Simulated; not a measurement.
# Chalcopyrite CuInS2, band gap

Reference value: 1.55 eV (measured, temperature not stated, no zero-point or thermal correction, direct or pseudo-direct at Γ; as tabulated in Ghosh et al. (2024), arXiv:2401.16805).

**Question.** Which of these levels comes closest to the reference?
A. PBE-D3(BJ)
B. BLYP
C. PBE0
D. PBE-D4

**Answer.** C, PBE0

```json
[
 {"level (code)": "BLYP", "value (eV)": "0.00", "cell (Å³/atom)": "23.29", "difference (eV)": "-1.55"},
 {"level (code)": "PBE-D3(BJ)", "value (eV)": "0.04", "cell (Å³/atom)": "21.01", "difference (eV)": "-1.51"},
 {"level (code)": "PBE-D4", "value (eV)": "0.04", "cell (Å³/atom)": "21.00", "difference (eV)": "-1.51"},
 {"level (code)": "PBE0", "value (eV)": "1.99", "cell (Å³/atom)": "21.22", "difference (eV)": "+0.44"}
]
```

Closest of these to the reference: PBE0 (+0.44 eV). Farthest off: BLYP (-1.55 eV), PBE-D3(BJ) (-1.51 eV), PBE-D4 (-1.51 eV). Of these only PBE0 lands within 0.5 eV. No gap at all, against the measurement: BLYP.

Density-functional values are differences of (generalised) Kohn–Sham levels of a static lattice; semilocal ones lie below quasiparticle gaps as a rule. Measured values hold zero-point and thermal shifts unless a correction is named. Spin–orbit coupling is included only where a level's name says +SOC; with heavier elements it mostly lowers gaps and can invert bands. A gap of zero means that the bands touch or overlap; how far they overlap is not shown.  Values are at the level's own relaxed cell; PBE0 at the measured cell. Cutoffs and k meshes differ between the levels. The program's density-functional and Hartree–Fock values are scalar-relativistic unless marked +SOC, with PAW data made under PBE.

Differences are worked out from the printed values.
